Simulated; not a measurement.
# H3O2 (doublet): correlated methods under varied settings at distance O1–H3 along a hydrogen transfer = 1.147 Å

Aim: run H3O2 (doublet) at one geometry under a spread of methods and options, and see what each costs and gives.

Program: an electronic-structure code, Gaussian basis. Level of theory: the settings change from run to run. These are calculated values, not measurements.

17 further runs of the same task are left out: 2 for a mislabelled method, 13 that didn't finish, 2 set aside as unsound or not needed.

### 1 What is computed

The geometry derives from fragments relaxed apart (PBE0/def2-TZVP) and kept rigid, so it is no stationary point. A hydrogen atom is moved between rigid fragments.

5 atoms, charge 0, spin multiplicity 2.

Atoms are counted from 1 here; the program's logs count them from 0.

Bond lengths: O1–H2 0.960 Å, O1–H3 1.147 Å, H3–O4 1.065 Å, O4–H5 0.973 Å. Angles: H2–O1–H3 105.1°, O1–H3–O4 180.0°, H3–O4–H5 105.0°.

### 2 MP2 on ROHF/cc-pVDZ

The input, in.yaml:

```yaml
crystal:
  periodic: [false, false, false]
  atoms:
    - {symbol: O, position_ang: [-1.107253, 0.000385, 0.000000]}
    - {symbol: H, position_ang: [-1.356563, 0.926961, 0.000000]}
    - {symbol: H, position_ang: [0.039747, 0.000385, 0.000000]}
    - {symbol: O, position_ang: [1.104747, 0.000385, 0.000000]}
    - {symbol: H, position_ang: [1.356606, -0.939565, 0.000000]}
basis:
  gaussian: {orbitals: cc-pVDZ}
magnetization: {spin_polarized: false, initial_magnetization: 1}
correlation: {method: mp2, electrons: outside_noble_gas}
output: {forces: true}
```

Run with:

```
dft run in.yaml --threads 1 --pin off --events-out ev --progress --plain --max-ram 2393MiB
```

The log of the run (excerpt; [...] marks lines left out):

```text
Functional definition: HF
  name "HF"
  cite "Fock, Z. Phys. 61, 126 (1930) doi:10.1007/BF01340294"
  parent pbe
[...]
389 factors; integrals over basis functions are off by at most 1.5e-3 eV
[...]
mean field -4118.59557554 eV, -151.3555957166 hartree, gradient 1.5e-6 eV, S^2 0.750000; 8 other end points of the search recorded, 0 dependent functions left out
[...]
2 core orbitals not correlated: weight in the atoms' cores, before any rotation towards them, 1.000 or more for the frozen orbitals, at most 0.000 for the correlated occupied ones
reference -4118.59557554 eV, -151.3555957166 hartree; 8, 7 occupied and 33, 34 virtual orbitals, 389 factors
second order -10.38389647 eV of doubles, -0.16086395 eV of singles
[...]
Total energy: -4129.14033596 eV, -151.7431085146 hartree
Atom 0 at    -1.107253     0.000385     0.000000 Å, force    -0.914393    -1.362394    -0.000000 eV/Å
Atom 1 at    -1.356563     0.926961     0.000000 Å, force     0.422236     0.836116    -0.000000 eV/Å
Atom 2 at     0.039747     0.000385     0.000000 Å, force    -1.062152    -0.074458     0.000000 eV/Å
Atom 3 at     1.104747     0.000385     0.000000 Å, force     2.221935     0.665069    -0.000000 eV/Å
Atom 4 at     1.356606    -0.939565     0.000000 Å, force    -0.667626    -0.064334     0.000000 eV/Å
Dipole moment:    -0.016142    -0.002947     0.000000 e Å
```

It took 1.2 s on 1 thread of Arm Neoverse V1, shared host.

### 3 HF/cc-pVDZ

in.yaml: that of step 2 with these lines changed.

```diff
@@ -11,3 +11,3 @@
 magnetization: {spin_polarized: false, initial_magnetization: 1}
-correlation: {method: mp2, electrons: outside_noble_gas}
-output: {forces: true}
+hamiltonian: {xc: hf}
+output: {orbitals: {seedname: orbitals}}
```

The command is unchanged.

The log of the run:

```text
Functional definition: HF
  name "HF"
  cite "Fock, Z. Phys. 61, 126 (1930) doi:10.1007/BF01340294"
  parent pbe
  exchange = exact_x
  correlation = 0
389 factors; integrals over basis functions are off by at most 1.5e-3 eV
mean field evaluation 1: about -4116.9828 eV, gradient 2.6e1 eV
mean field evaluation 2: about -4117.0039 eV, gradient 2.6e1 eV
mean field evaluation 4: about -4118.4594 eV, gradient 2.3e0 eV
mean field evaluation 8: about -4118.5447 eV, gradient 1.3e0 eV
mean field evaluation 16: about -4118.5956 eV, gradient 1.8e-3 eV
mean field evaluation 32: about -4118.5562 eV, gradient 1.7e-1 eV
mean field evaluation 64: about -4117.9216 eV, gradient 1.9e0 eV
mean field evaluation 96: about -4118.0286 eV, gradient 5.5e0 eV
mean field -4118.59557554 eV, -151.3555957166 hartree, gradient 6.5e-6 eV, S^2 0.750000; 1 other end points of the search recorded, 0 dependent functions left out
reference -4118.59557554 eV, -151.3555957166 hartree; 10, 9 occupied and 33, 34 virtual orbitals, 389 factors
Total energy: -4118.59557554 eV, -151.3555957166 hartree
```

It took 0.36 s on 1 thread of Arm Neoverse V1, shared host.

### 4 CCSD(T)/def2-SVP

in.yaml: that of step 3 with these lines changed.

```diff
@@ -9,5 +9,6 @@
 basis:
-  gaussian: {orbitals: cc-pVDZ}
+  gaussian: {orbitals: def2-SVP, fitting: {mean_field: def2-universal-jkfit}}
 magnetization: {spin_polarized: false, initial_magnetization: 1}
-hamiltonian: {xc: hf}
-output: {orbitals: {seedname: orbitals}}
+hamiltonian: {xc: {name: B3LYP}}
+correlation: {method: ccsd_t, electrons: valence}
+accuracy: high
```

Same command.

The log of the run (excerpt; [...] marks lines left out):

```text
Functional definition: B3LYP
  name "B3LYP"
  cite "Stephens, Devlin, Chabalowski & Frisch, J. Phys. Chem. 98, 11623 (1994) doi:10.1021/j100096a001"
  cite "Becke, Phys. Rev. A 38, 3098 (1988) doi:10.1103/PhysRevA.38.3098"
  cite "Lee, Yang & Parr, Phys. Rev. B 37, 785 (1988) doi:10.1103/PhysRevB.37.785"
  cite "Vosko, Wilk & Nusair, Can. J. Phys. 58, 1200 (1980) doi:10.1139/p80-159"
[...]
208 factors; integrals over basis functions are off by at most 1.9e-1 eV
[...]
mean field -4136.55101921 eV, -152.0154461011 hartree, gradient 1.6e-8 eV, S^2 0.750000; 5 other end points of the search recorded, 0 dependent functions left out
[...]
2 core orbitals not correlated: weight in the atoms' cores, before any rotation towards them, 1.000 or more for the frozen orbitals, at most 0.000 for the correlated occupied ones
reference -4114.47506901 eV, -151.2041698949 hartree; 8, 7 occupied and 33, 34 virtual orbitals, 208 factors
second order -11.00788596 eV of doubles, -0.47383363 eV of singles
cycle   1  -11.22787753 eV  change   -1.2e-1 eV  update   5.6e-2
[...]
cycle  23  -11.54277625 eV  change   5.3e-10 eV  update   1.6e-9
perturbative correction -0.23509067 eV, -0.0086394227 hartree
WARN: these amplitudes may be one of several solutions (largest doubles amplitude 0.04, level shift 1.69 eV)
Total energy: -4126.25293593 eV, -151.6369985207 hartree
```

It took 6.5 s on 1 thread of Arm Neoverse V1, shared host.

From the report: correlation -11.7779 eV; T1 0.018; largest double amplitude 0.04. The orbitals are Kohn-Sham ones, so correlation energy and T1 don't compare with those on Hartree-Fock orbitals. The report flags that the cluster equations may have other roots.

### 5 CISD/cc-pVDZ

in.yaml: that of step 4 with these lines changed.

```diff
@@ -9,6 +9,5 @@
 basis:
-  gaussian: {orbitals: def2-SVP, fitting: {mean_field: def2-universal-jkfit}}
+  gaussian: {orbitals: cc-pVDZ}
 magnetization: {spin_polarized: false, initial_magnetization: 1}
-hamiltonian: {xc: {name: B3LYP}}
-correlation: {method: ccsd_t, electrons: valence}
-accuracy: high
+correlation: {active_space: {ras: {orbitals: [7, 1, 33], electrons: 15, max_holes: 2, max_particles: 2}, fixed_orbitals: true}}
+scf: {lower_state_search: off}
```

Same command.

The log of the run:

```text
Functional definition: HF
  name "HF"
  cite "Fock, Z. Phys. 61, 126 (1930) doi:10.1007/BF01340294"
  parent pbe
  exchange = exact_x
  correlation = 0
these checks for a lower state are left out or cut short: stability, starts, cluster_reference, orbital_swaps, neighbouring_geometries, increment
389 factors; integrals over basis functions are off by at most 1.5e-3 eV
mean field evaluation 1: about -4116.9828 eV, gradient 2.6e1 eV
mean field evaluation 2: about -4117.0039 eV, gradient 2.6e1 eV
mean field evaluation 4: about -4118.4594 eV, gradient 2.3e0 eV
mean field evaluation 8: about -4118.5447 eV, gradient 1.3e0 eV
mean field evaluation 16: about -4118.5956 eV, gradient 1.8e-3 eV
mean field -4118.59557554 eV, -151.3555957166 hartree, gradient 1.5e-6 eV, S^2 0.750000; 0 other end points of the search recorded, 0 dependent functions left out
reference -4118.59557554 eV, -151.3555957166 hartree; 10, 9 occupied and 33, 34 virtual orbitals, 389 factors
state -4128.80127101 eV, -151.7306481075 hartree
Total energy: -4128.80127101 eV, -151.7306481075 hartree
Checks for a lower state left out: stability, starts, cluster_reference, orbital_swaps, neighbouring_geometries, increment
```

Wall time 5 s (1 thread of Arm Neoverse V1, shared host).

From the report: 71,607 determinants.

### 6 MRCISD+Q(9,7)/6-31G

in.yaml: that of step 5 with these lines changed.

```diff
@@ -9,5 +9,4 @@
 basis:
-  gaussian: {orbitals: cc-pVDZ}
+  gaussian: {orbitals: 6-31G}
 magnetization: {spin_polarized: false, initial_magnetization: 1}
-correlation: {active_space: {ras: {orbitals: [7, 1, 33], electrons: 15, max_holes: 2, max_particles: 2}, fixed_orbitals: true}}
-scf: {lower_state_search: off}
+correlation: {method: fic_mrcisd_q, electrons: all, active_space: {window: {electrons: 9, orbitals: 7}}}
```

The command is unchanged.

The log of the run (excerpt; [...] marks lines left out):

```text
Functional definition: HF
  name "HF"
  cite "Fock, Z. Phys. 61, 126 (1930) doi:10.1007/BF01340294"
  parent pbe
[...]
246 factors; integrals over basis functions are off by at most 3.2e-4 eV
[...]
mean field -4116.72441907 eV, -151.2868319848 hartree, gradient 3.1e-6 eV, S^2 0.750000; 8 other end points of the search recorded, 0 dependent functions left out
reference -4116.72441907 eV, -151.2868319848 hartree; 10, 9 occupied and 14, 15 virtual orbitals, 246 factors
state -4118.61266704 eV, -151.3562238179 hartree
contracted CI cycle   1: correlation 0.00000000 eV, 0.0000000000 hartree, residual 2.28e1 eV
contracted CI cycle   2: correlation -4.77800039 eV, -0.1755882758 hartree, residual 3.90e0 eV
contracted CI cycle   3: correlation -4.96417296 eV, -0.1824299913 hartree, residual 1.01e0 eV
contracted CI cycle   4: correlation -4.97701262 eV, -0.1829018403 hartree, residual 2.77e-1 eV
[...]
contracted CI cycle   3: correlation -5.01705668 eV, -0.1843734324 hartree, residual 1.01e0 eV
contracted CI cycle   4: correlation -5.02969309 eV, -0.1848378118 hartree, residual 2.70e-1 eV
contracted CI cycle   5: correlation -5.03069088 eV, -0.1848744798 hartree, residual 8.68e-2 eV
contracted CI cycle   6: correlation -5.03079152 eV, -0.1848781783 hartree, residual 3.02e-2 eV
contracted CI cycle   7: correlation -5.03080369 eV, -0.1848786256 hartree, residual 1.12e-2 eV
contracted CI cycle   8: correlation -5.03080524 eV, -0.1848786825 hartree, residual 4.21e-3 eV
contracted CI cycle   9: correlation -5.03080548 eV, -0.1848786914 hartree, residual 1.91e-3 eV
state -4118.55879591 eV, -151.3542440904 hartree; corrected -4123.87504744 eV, -151.5496127307 hartree
state -4118.55879591 eV, -151.3542440904 hartree; corrected -4123.87504744 eV, -151.5496127307 hartree
WARN: the results are in doubt because another end's mean lies 0.054 eV lower, and its corrected mean 0.004 eV higher
Total energy: -4123.87504744 eV, -151.5496127307 hartree
In doubt: another end's mean lies 0.054 eV lower, and its corrected mean 0.004 eV higher
```

Run time: 9.5 s. Hardware: 1 thread of Arm Neoverse V1, shared host.

From the report: 735 determinants; active occupations 2.00, 2.00, 1.98, 1.97, 1.00, 0.03, 0.03. Mind the lines of doubt at the end of the log.

### 7 CCSD on ROHF/cc-pVDZ

in.yaml: that of step 6 with these lines changed.

```diff
@@ -9,4 +9,5 @@
 basis:
-  gaussian: {orbitals: 6-31G}
+  gaussian: {orbitals: cc-pVDZ, fitting: {mean_field: def2-universal-jkfit}}
 magnetization: {spin_polarized: false, initial_magnetization: 1}
-correlation: {method: fic_mrcisd_q, electrons: all, active_space: {window: {electrons: 9, orbitals: 7}}}
+correlation: {method: ccsd, electrons: all}
+output: {forces: true}
```

Same command.

The log of the run (excerpt; [...] marks lines left out):

```text
Functional definition: HF
  name "HF"
  cite "Fock, Z. Phys. 61, 126 (1930) doi:10.1007/BF01340294"
  parent pbe
[...]
208 factors; integrals over basis functions are off by at most 2.0e-1 eV
[...]
mean field -4118.59337767 eV, -151.3555149463 hartree, gradient 1.4e-6 eV, S^2 0.750000; 10 other end points of the search recorded, 0 dependent functions left out
determinant -4118.59337767 eV, -151.3555149463 hartree, with singles and doubles -4129.86427634 eV, -151.7697128329 hartree
determinant -4118.58134686 eV, -151.3550728224 hartree, with singles and doubles -4129.33677500 eV, -151.7503275162 hartree
determinant -4118.00260034 eV, -151.3338042802 hartree, with singles and doubles -4128.83399097 eV, -151.7318505438 hartree
determinant -4116.14620107 eV, -151.2655828654 hartree, with singles and doubles -4128.09493314 eV, -151.7046906695 hartree
[...]
determinant -4118.58134686 eV, -151.3550728224 hartree, with singles and doubles -4129.39750229 eV, -151.7525592029 hartree
reference -4118.59337767 eV, -151.3555149463 hartree; 10, 9 occupied and 33, 34 virtual orbitals, 208 factors
second order -10.50608223 eV of doubles, -0.16143369 eV of singles
cycle   1  -11.27905993 eV  change   -3.0e-6 eV  update   1.9e-6
[...]
cycle   7  -11.27906367 eV  change   -1.6e-7 eV  update   5.8e-8
[...]
Total energy: -4129.87244134 eV, -151.7700128911 hartree
Atom 0 at    -1.107253     0.000385     0.000000 Å, force    -2.237718    -1.105653    -0.000000 eV/Å
Atom 1 at    -1.356563     0.926961     0.000000 Å, force     0.173813     0.838482     0.000000 eV/Å
Atom 2 at     0.039747     0.000385     0.000000 Å, force     0.888096    -0.209144     0.000000 eV/Å
Atom 3 at     1.104747     0.000385     0.000000 Å, force     1.665659     0.409589    -0.000000 eV/Å
Atom 4 at     1.356606    -0.939565     0.000000 Å, force    -0.489850     0.066727     0.000000 eV/Å
Dipole moment:    -0.119048     0.004000     0.000000 e Å
```

Wall time 8 s (1 thread of Arm Neoverse V1, shared host).

From the report: correlation -11.2791 eV; T1 0.036; largest double amplitude 0.04.

### 8 BCCD on ROHF/cc-pVDZ

in.yaml: that of step 7 with these lines changed.

```diff
@@ -9,5 +9,5 @@
 basis:
-  gaussian: {orbitals: cc-pVDZ, fitting: {mean_field: def2-universal-jkfit}}
+  gaussian: {orbitals: cc-pVDZ}
 magnetization: {spin_polarized: false, initial_magnetization: 1}
-correlation: {method: ccsd, electrons: all}
-output: {forces: true}
+correlation: {method: bccd, electrons: outside_noble_gas}
+accuracy: high
```

Launched as before.

The log of the run (excerpt; [...] marks lines left out):

```text
Functional definition: HF
  name "HF"
  cite "Fock, Z. Phys. 61, 126 (1930) doi:10.1007/BF01340294"
  parent pbe
[...]
847 factors; integrals over basis functions are off by at most 3.4e-9 eV
[...]
mean field -4118.59562229 eV, -151.3555974349 hartree, gradient 1.6e-8 eV, S^2 0.750000; 9 other end points of the search recorded, 0 dependent functions left out
[...]
determinant -4118.59562229 eV, -151.3555974349 hartree, with singles and doubles -4129.75497133 eV, -151.7656959479 hartree
determinant -4118.58344758 eV, -151.3551500223 hartree, with singles and doubles -4129.22733359 eV, -151.7463056185 hartree
determinant -4118.00469016 eV, -151.3338810796 hartree, with singles and doubles -4128.72461641 eV, -151.7278311030 hartree
determinant -4116.14810686 eV, -151.2656529018 hartree, with singles and doubles -4127.98523382 eV, -151.7006592939 hartree
determinant -4118.59562229 eV, -151.3555974349 hartree, with singles and doubles -4129.76305261 eV, -151.7659929295 hartree
determinant -4118.58344758 eV, -151.3551500223 hartree, with singles and doubles -4129.28807503 eV, -151.7485378255 hartree
2 core orbitals not correlated: weight in the atoms' cores, before any rotation towards them, 1.000 or more for the frozen orbitals, at most 0.000 for the correlated occupied ones
reference -4118.59562229 eV, -151.3555974349 hartree; 8, 7 occupied and 33, 34 virtual orbitals, 847 factors
second order -10.38394091 eV of doubles, -0.16086400 eV of singles
cycle   1  -11.15082784 eV  change    1.7e-2 eV  update   2.4e-2
[...]
cycle  23  -11.16088899 eV  change   2.6e-10 eV  update   1.0e-9
Total energy: -4129.75651128 eV, -151.7657525401 hartree
```

Wall time 8.5 s (1 thread of Arm Neoverse V1, shared host).

From the report: correlation -11.1609 eV; largest double amplitude 0.04.

### 9 All runs side by side

Where basis and cores are those of an earlier UCCSDT(Q)/cc-pVDZ run (-4130.0225 eV), and the state is the same kind, the miss against it is given. † marks a result that the program doubts.

```tsv
level	correlated	functions	energy (eV)	from UCCSDT(Q) (meV)	time
MP2 on ROHF/cc-pVDZ	outside noble gas	43	-4129.1403	882.2	1.2 s
HF/cc-pVDZ		43	-4118.5956	11426.9	0.36 s
CCSD(T)/def2-SVP (on B3LYP orbitals) †	valence	43	-4126.2529		6.5 s
CISD/cc-pVDZ	outside noble gas	43	-4128.8013	1221.2	5 s
MRCISD+Q(9,7)/6-31G †	all	24	-4123.8750		9.5 s
CCSD on ROHF/cc-pVDZ	all	43	-4129.8724		8 s
BCCD on ROHF/cc-pVDZ	outside noble gas	43	-4129.7565	266.0	8.5 s
```

### 10 Summary of results

| quantity | value |
| --- | --- |
| runs | 7 |
| quickest | HF/cc-pVDZ, 0.36 s |
| slowest | MRCISD+Q(9,7)/6-31G †, 9.5 s |

In words: Total energies in different bases, with other cores or another treatment of relativity can't be set against each other. MRCISD+Q(9,7)/6-31G † took 26 times as long as HF/cc-pVDZ; the jobs differ in more than the method. Among the correlated runs with a miss given, it spans +266 to +1221 meV. Hartree-Fock, CASSCF and CASCI lack dynamic correlation by design.
